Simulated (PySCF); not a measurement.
Computed and published core binding energies of `CO`

The experiment to reproduce (core binding energies): C 1s of C1 292.30 eV [1]; C 1s of C1 292.30 eV [2]; C 1s of C1 292.30 eV [3]; C 1s of C1 292.42 eV [4]; C 1s of C1 292.43 eV [5]; C 1s of C1 292.46 eV [7]; C 1s of C1 292.51 eV [9]; O 1s of O2 (atom 2) 538.88 eV [2]; O 1s of O2 538.88 eV [3]; O 1s of O2 538.99 eV [7]; O 1s of O2 539.06 eV [1]; O 1s of O2 539.11 eV [9]; O 1s of O2 539.11 eV [5]. Sources and the comparison follow the method.

Compound: CH4O.
Z-matrix (Å and degrees, PBE0-D3(BJ)/def2-SVP geometry), rows numbered from 1:
```
C 
O   1  1.3973
H   1  1.1083  2  113.32
H   1  1.1002  2  107.75  3  -118.43
H   1  1.1081  2  113.35  3   123.08
H   2  0.9615  1  108.15  3   -62.12
```

Theory: delta-SCF UKS SCAN, pcX-2 on the ionised atom, pcseg-1 elsewhere, spin-free X2C in PySCF. Each binding energy is the total energy of the core-ionised species, with the hole localised on one atom, minus that of the ground state; both are solved self-consistently, so orbital relaxation is included.

| atom | environment | level | this calculation (eV) | reference (eV) | difference (eV) | source |
| --- | --- | --- | --- | --- | --- | --- |
| C1 | carbinol carbon (C–OH) | C 1s | 292.46 | 292.30 | +0.16 | [1] |
| C1 | carbinol carbon (C–OH) | C 1s | 292.46 | 292.30 | +0.16 | [2] |
| C1 | carbinol carbon (C–OH) | C 1s | 292.46 | 292.30 | +0.16 | [3] |
| C1 | carbinol carbon (C–OH) | C 1s | 292.46 | 292.42 | +0.04 | [4] |
| C1 | carbinol carbon (C–OH) | C 1s | 292.46 | 292.43 | +0.03 | [5] |
| C1 | carbinol carbon (C–OH) | C 1s | 292.46 | 292.45 | +0.01 | [6] |
| C1 | carbinol carbon (C–OH) | C 1s | 292.46 | 292.46 | 0.00 | [7] |
| C1 | carbinol carbon (C–OH) | C 1s | 292.46 | 292.50 | -0.04 | [8] |
| C1 | carbinol carbon (C–OH) | C 1s | 292.46 | 292.51 | -0.05 | [9] |
| C1 | carbinol carbon (C–OH) | C 1s | 292.46 | 293.62 | -1.16 | [10] |
| O2 | alcohol oxygen | O 1s | 539.08 | 538.88 | +0.20 | [2] |
| O2 | alcohol oxygen | O 1s | 539.08 | 538.88 | +0.20 | [3] |
| O2 | alcohol oxygen | O 1s | 539.08 | 538.99 | +0.09 | [7] |
| O2 | alcohol oxygen | O 1s | 539.08 | 539.04 | +0.04 | [8] |
| O2 | alcohol oxygen | O 1s | 539.08 | 539.06 | +0.02 | [1] |
| O2 | alcohol oxygen | O 1s | 539.08 | 539.11 | -0.03 | [9] |
| O2 | alcohol oxygen | O 1s | 539.08 | 539.11 | -0.03 | [5] |
| O2 | alcohol oxygen | O 1s | 539.08 | 539.19 | -0.11 | [6] |
| O2 | alcohol oxygen | O 1s | 539.08 | 540.97 | -1.89 | [10] |

[1] measured, gas; Arias-Martinez, Cunha, Oosterbaan, Lee, Head-Gordon, Phys. Chem. Chem. Phys. 2022, 24, 20728 (arXiv:2204.13056)
[2] measured, gas; CORE65 (Golze, Keller, Rinke, J. Phys. Chem. Lett. 2020, 11, 1840), as tabulated in Jana, Herbert, J. Chem. Phys. 2023, 158, 094111, SI
[3] measured, gas; Reference energies for non-relativistic core ionization potentials, arXiv:2604.05920
[4] measured, gas; Chong, Molecules 2021, 26, 1947 (electron spectra of vapor-phase indole and four azaindoles)
[5] measured, gas; Zheng, Zhang, Jin, Southworth, Cheng, Phys. Chem. Chem. Phys. 2022, 24, 13587
[6] computed, CVS-ΔCCSD(T)+ΔCVS, SFX2C-1e, CBS(cc-pCVXZ, X=T,Q,5), gas; Zheng, Zhang, Jin, Southworth, Cheng, Phys. Chem. Chem. Phys. 2022, 24, 13587
[7] measured, gas; Abu-samha, Wang, Carroll, Saethre, Boerve, Phys. Chem. Chem. Phys. 2026 (oxygen 1s photoelectron spectroscopy of gaseous alcohols) Note: vertical.
[8] computed, CVS-FCI/ACVTZ, gas; Reference energies for non-relativistic core ionization potentials, arXiv:2604.05920 Note: vertical, non-relativistic; basis ACVTZ (aug-cc-pCVXZ family as the paper defines it).
[9] measured, gas; Besley, J. Chem. Theory Comput. 2021, 17, 3644 (DFT calculations of core-electron binding energies at the K-edge of heavier elements)
[10] computed, CVS-FCI/ACVDZ, gas; Reference energies for non-relativistic core ionization potentials, arXiv:2604.05920 Note: vertical, non-relativistic; basis ACVDZ (aug-cc-pCVXZ family as the paper defines it).

Q: How well does this level of theory reproduce the measurements here?

A: Over the 9 different measured values (2 distinct lines) the mean signed difference is +0.05 eV, the mean unsigned one 0.07 eV and the largest 0.20 eV; the computed references in the table aren't counted. The calculation is vertical and has no vibrational structure, and measured positions depend on the energy calibration.

Geometry: PBE0-D3(BJ)/def2-SVP; no solvent, vibrations or thermal averaging.

Hardware: x86-64 server, one thread, shared host. Cost: 2.0 s wall.
